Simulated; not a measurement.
Li₂O (anti-fluorite, Fm-3m) is relaxed with r²SCAN (plane waves, PAW). What lattice parameters of the conventional cell result?

a = 4.573 Å.

Is it a metal or does it have a gap at this level?

A gap of 5.77 eV, indirect.

Measured, for comparison: gap (eV) 8.00 [temperature not stated; as given in arXiv:1807.05623] against 5.77; a (Å) 4.573 [0 K or low temperature; as given in Alok Shukla, Michael Dolg, Peter Fulde et al., The Journal of Chemical Physics (1998), arXiv:cond-mat/9803380] against 4.573. The calculation is for a static lattice.

The cell was relaxed with r²SCAN under the symmetry of its start.

Potentials: the later of the program's two PAW sets.
